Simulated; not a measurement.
## LiTaO3 (R3c, No. 161)

These are r²SCAN (plane waves, PAW) values and carry that method's errors.

Numerical settings: plane-wave cutoff 560 eV, 8×8×8 k mesh, Fermi–Dirac smearing 0.01 eV, scalar-relativistic PAW data made under PBE.

Cell (relaxed at this level):

```
CELL_PARAMETERS angstrom
      2.56797     1.48262     4.59806
     -2.56797     1.48262     4.59806
      0.00000    -2.96523     4.59806
ATOMIC_POSITIONS crystal
  Li 0.71735 0.71735 0.71735
  Li 0.21735 0.21735 0.21735
  Ta 0.00046 0.00046 0.00046
  Ta 0.50046 0.50046 0.50046
  O  0.77495 0.38418 0.13486
  O  0.13486 0.77495 0.38418
  O  0.38418 0.13486 0.77495
  O  0.63486 0.88418 0.27495
  O  0.88418 0.27495 0.63486
  O  0.27495 0.63486 0.88418
```

```
Property                       Result
--------  ---------------------------
band gap  4.37 eV (on the SCF k mesh)
```

Measured, for comparison: band gap 3.93 eV (temperature not stated, no zero-point or thermal correction, experimental column, as cited; as tabulated in Simsek et al. (2012), arXiv:1204.4024).

Spin–orbit coupling is not included.

Static lattice: no zero-point or thermal effects.

Computing time: around 5 core-minutes (rough).
